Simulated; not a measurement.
### Question
Si2Mo (MoSi2 or CaC2 type, I4/mmm) is relaxed with PBEsol in a plane-wave PAW code. What lattice parameters of the conventional cell result?

### Answer
a = 3.190 Å, c = 7.821 Å.

### Question
Give the free coordinates with the occupied sites.

### Answer
In one choice of origin and axes:

| atom | site | symmetry | x | y | z |
|---|---|---|---|---|---|
| Mo | 2a | 4/mmm | 0.0000 | 0.0000 | 0.0000 |
| Si | 4e | 4mm | 0.0000 | 0.0000 | 0.3351 |

### Question
Is it a metal or does it have a gap at this level?

### Answer
No gap at this level.

Measured, for comparison: a (Å) 3.205 [temperature not stated; as given in Orest Pavlosiuk, Przemysław Wojciech Swatek, Jian-Ping Wang et al., Physical review. B. (2022), arXiv:2202.05362] against 3.190; c (Å) 7.845 [temperature not stated; as given in Orest Pavlosiuk, Przemysław Wojciech Swatek, Jian-Ping Wang et al., Physical review. B. (2022), arXiv:2202.05362] against 7.821. The calculation is for a static lattice.

The cell was relaxed with PBEsol under the symmetry of its start. The run is not spin-polarised. Spin–orbit coupling is left out wherever it is not named.

Potentials: the later of the program's two PAW sets.
